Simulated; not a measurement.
# LiS+ (triplet): one geometry, many settings at distance S1–Li2 = 3.871 Å, part 2 of 2

Gaussian basis; the settings change from run to run. Earlier steps stand in the parts before.

## (5) CCSD(T) on ROHF/x2c-TZVPPall

in.yaml reads:

```yaml
crystal:
  periodic: [false, false, false]
  atoms:
    - {symbol: S, position_ang: [0.000000, 0.000000, 0.000000]}
    - {symbol: Li, position_ang: [0.000000, 0.000000, 3.871000]}
basis:
  gaussian: {orbitals: x2c-TZVPPall}
total_charge: 1
magnetization: {spin_polarized: false, initial_magnetization: 2}
correlation: {method: ccsd_t, electrons: valence}
output: {forces: true}
```

Command:

```console
$ dft run in.yaml --threads 1 --pin off --events-out ev --progress --plain --max-ram 2393MiB
```

Standard output:

```text
Functional definition: HF
  name "HF"
  cite "Fock, Z. Phys. 61, 126 (1930) doi:10.1007/BF01340294"
  parent pbe
  exchange = exact_x
  correlation = 0
398 factors; integrals over basis functions are off by at most 7.4e-4 eV
mean field evaluation 1: about -11042.5888 eV, gradient 1.3e1 eV
mean field evaluation 2: about -11042.5979 eV, gradient 1.3e1 eV
mean field evaluation 4: about -11043.1020 eV, gradient 6.0e-1 eV
mean field evaluation 8: about -11043.1045 eV, gradient 2.1e-3 eV
mean field evaluation 16: about -11043.1004 eV, gradient 6.0e-1 eV
mean field evaluation 32: about -11042.9606 eV, gradient 1.9e0 eV
mean field evaluation 64: about -11042.8313 eV, gradient 4.4e-4 eV
mean field evaluation 96: about -11042.8293 eV, gradient 5.4e-1 eV
mean field evaluation 128: about -11042.8313 eV, gradient 1.3e-3 eV
mean field -11043.10447997 eV, -405.8266043538 hartree, gradient 2.0e-6 eV, S^2 2.000000; 7 other end points of the search recorded, 0 dependent functions left out
mean field evaluation 160: about -11042.9840 eV, gradient 1.3e-4 eV
determinant -11043.10447997 eV, -405.8266043538 hartree, with singles and doubles -11048.01308698 eV, -406.0069923342 hartree
determinant -11042.83126309 eV, -405.8165638185 hartree, with singles and doubles -11047.74223781 eV, -405.9970388108 hartree
determinant -11043.10447997 eV, -405.8266043538 hartree, with singles and doubles -11047.99131418 eV, -406.0061921987 hartree
determinant -11042.83126309 eV, -405.8165638185 hartree, with singles and doubles -11047.72396229 eV, -405.9963671979 hartree
5 core orbitals not correlated: weight in the atoms' cores, before any rotation towards them, 1.000 or more for the frozen orbitals, at most 0.000 for the correlated occupied ones
reference -11043.10447997 eV, -405.8266043538 hartree; 5, 3 occupied and 51, 53 virtual orbitals, 398 factors
second order -4.07928272 eV of doubles, -0.09956558 eV of singles
cycle   1  -4.88683411 eV  change    1.0e-7 eV  update   1.1e-6
cycle   2  -4.88683422 eV  change   -1.1e-7 eV  update   6.2e-7
cycle   3  -4.88683430 eV  change   -8.2e-8 eV  update   3.4e-7
cycle   4  -4.88683438 eV  change   -7.5e-8 eV  update   1.1e-7
perturbative correction -0.13595005 eV, -0.0049960721 hartree
the calculation of the forces begins
mean field evaluation 192: about -11043.1045 eV, gradient 2.0e-6 eV
Total energy: -11048.12726439 eV, -406.0111882768 hartree
Relativity: scalar
Atom 0 at     0.000000     0.000000     0.000000 Å, force    -0.000000     0.000000     0.265484 eV/Å
Atom 1 at     0.000000     0.000000     3.871000 Å, force     0.000000     0.000000    -0.265484 eV/Å
Dipole moment:    -0.000000    -0.000000     3.015781 e Å
```

It took 8 s on 1 thread of Arm Neoverse V1, shared host.

From the report: correlation -5.0228 eV; T1 0.015; largest double amplitude 0.05.

## (6) CCSD(T)/cc-pVTZ-DK

in.yaml reads:

```yaml
crystal:
  periodic: [false, false, false]
  atoms:
    - {symbol: S, position_ang: [0.000000, 0.000000, 0.000000]}
    - {symbol: Li, position_ang: [0.000000, 0.000000, 3.871000]}
basis:
  gaussian: {orbitals: cc-pVTZ-DK}
total_charge: 1
magnetization: {spin_polarized: false, initial_magnetization: 2}
hamiltonian: {xc: {name: PBE0}}
correlation: {method: ccsd_t, electrons: outside_noble_gas, diis_vectors: 1}
output: {forces: true}
```

Launched as before.

Standard output:

```text
Functional definition: PBE0
  name "PBE0"
  cite "Adamo & Barone, J. Chem. Phys. 110, 6158 (1999) doi:10.1063/1.478522"
  cite "Perdew, Burke & Ernzerhof, Phys. Rev. Lett. 77, 3865 (1996) doi:10.1103/PhysRevLett.77.3865"
  parent pbe
  parameter a = 0.25
  parameter kappa = 0.804
  parameter beta = 0.06672455060314922
  exchange = (1 - a)*pbe_x(kappa = kappa, mu = beta*pi^2/3) + a*exact_x
  correlation = pbe_c(beta = beta)
369 factors; integrals over basis functions are off by at most 1.4e-3 eV
mean field evaluation 1: about -11055.4046 eV, gradient 2.2e1 eV
mean field evaluation 2: about -11055.4226 eV, gradient 2.2e1 eV
mean field evaluation 4: about -11057.1114 eV, gradient 5.0e-1 eV
mean field evaluation 8: about -11057.1153 eV, gradient 2.7e-2 eV
mean field evaluation 16: about -11057.1154 eV, gradient 3.7e-6 eV
mean field evaluation 32: about -11056.9077 eV, gradient 4.3e0 eV
mean field -11057.11535052 eV, -406.3414943497 hartree, gradient 3.8e-6 eV, S^2 2.000000; 4 other end points of the search recorded, 0 dependent functions left out
mean field evaluation 64: about -11043.4254 eV, gradient 7.2e-2 eV
mean field evaluation 96: about -11043.1459 eV, gradient 1.4e-4 eV
6 core orbitals not correlated: weight in the atoms' cores, before any rotation towards them, 1.000 or more for the frozen orbitals, at most 0.000 for the correlated occupied ones
reference -11043.16498731 eV, -405.8288279576 hartree; 4, 2 occupied and 54, 56 virtual orbitals, 369 factors
second order -3.29863473 eV of doubles, -0.13061403 eV of singles
cycle   1  -3.85975827 eV  change   -4.3e-1 eV  update   4.2e-2
cycle   2  -3.97466542 eV  change   -1.1e-1 eV  update   1.3e-2
cycle   3  -3.98001137 eV  change   -5.3e-3 eV  update   4.1e-3
cycle   4  -3.98102490 eV  change   -1.0e-3 eV  update   2.3e-3
cycle   5  -3.98214790 eV  change   -1.1e-3 eV  update   1.1e-3
cycle   6  -3.98297314 eV  change   -8.3e-4 eV  update   6.9e-4
cycle   7  -3.98320735 eV  change   -2.3e-4 eV  update   4.2e-4
cycle   8  -3.98332930 eV  change   -1.2e-4 eV  update   2.9e-4
cycle   9  -3.98339754 eV  change   -6.8e-5 eV  update   1.9e-4
cycle  10  -3.98345339 eV  change   -5.6e-5 eV  update   1.4e-4
cycle  11  -3.98346851 eV  change   -1.5e-5 eV  update   9.4e-5
cycle  12  -3.98347919 eV  change   -1.1e-5 eV  update   6.7e-5
cycle  13  -3.98348472 eV  change   -5.5e-6 eV  update   4.8e-5
cycle  14  -3.98349073 eV  change   -6.0e-6 eV  update   3.4e-5
cycle  15  -3.98349244 eV  change   -1.7e-6 eV  update   2.4e-5
cycle  16  -3.98349404 eV  change   -1.6e-6 eV  update   1.7e-5
cycle  17  -3.98349483 eV  change   -7.9e-7 eV  update   1.2e-5
cycle  18  -3.98349587 eV  change   -1.0e-6 eV  update   8.9e-6
cycle  19  -3.98349621 eV  change   -3.4e-7 eV  update   6.3e-6
cycle  20  -3.98349648 eV  change   -2.7e-7 eV  update   4.5e-6
cycle  21  -3.98349666 eV  change   -1.8e-7 eV  update   3.2e-6
cycle  22  -3.98349687 eV  change   -2.1e-7 eV  update   2.3e-6
cycle  23  -3.98349699 eV  change   -1.2e-7 eV  update   1.6e-6
cycle  24  -3.98349705 eV  change   -6.2e-8 eV  update   1.2e-6
cycle  25  -3.98349712 eV  change   -6.9e-8 eV  update   8.2e-7
cycle  26  -3.98349724 eV  change   -1.2e-7 eV  update   5.9e-7
cycle  27  -3.98349725 eV  change   -3.4e-9 eV  update   4.2e-7
cycle  28  -3.98349728 eV  change   -3.5e-8 eV  update   3.0e-7
cycle  29  -3.98349728 eV  change   -1.2e-9 eV  update   2.1e-7
cycle  30  -3.98349735 eV  change   -6.4e-8 eV  update   1.5e-7
cycle  31  -3.98349733 eV  change    1.5e-8 eV  update   1.1e-7
perturbative correction -0.13496203 eV, -0.0049597631 hartree
the calculation of the forces begins
Total energy: -11047.28344667 eV, -405.9801785475 hartree
Relativity: scalar
Atom 0 at     0.000000     0.000000     0.000000 Å, force     0.000000     0.000000     0.268696 eV/Å
Atom 1 at     0.000000     0.000000     3.871000 Å, force     0.000000     0.000000    -0.268696 eV/Å
Dipole moment:    -0.000000    -0.000000     3.007132 e Å
```

Wall time 9.5 s (1 thread of Arm Neoverse V1, shared host).

From the report: correlation -4.1185 eV; T1 0.019; largest double amplitude 0.04. The orbitals are Kohn-Sham ones, so correlation energy and T1 don't compare with those on Hartree-Fock orbitals.

## (7) All runs side by side

 † marks a result that the program doubts.

```tsv
level	correlated	functions	energy (eV)	time
BCCD(T) on UHF/6-31G* (beside a point charge)	outside noble gas	34	-11016.9603	2.1 s
CCSD on ROHF/STO-3G	valence	14	-10892.8974	0.42 s
MRCISD+Q(relaxed)(2,9)/6-31G (relativity set) †	all	22	-11039.9179	6.5 s
CCSD(T) on ROHF/x2c-TZVPPall	valence	61	-11048.1273	8 s
CCSD(T)/cc-pVTZ-DK (on PBE0 orbitals)	outside noble gas	64	-11047.2834	9.5 s
```

## (8) What came out

What follows sums up all 2 parts.

| quantity | value |
| --- | --- |
| runs | 5 |
| quickest | CCSD on ROHF/STO-3G, 0.42 s |
| slowest | CCSD(T)/cc-pVTZ-DK (on PBE0 orbitals), 9.5 s |

**Reading.** Total energies in different bases, with other cores or another treatment of relativity can't be set against each other. CCSD(T)/cc-pVTZ-DK (on PBE0 orbitals) took 23 times as long as CCSD on ROHF/STO-3G; the jobs differ in more than the method.
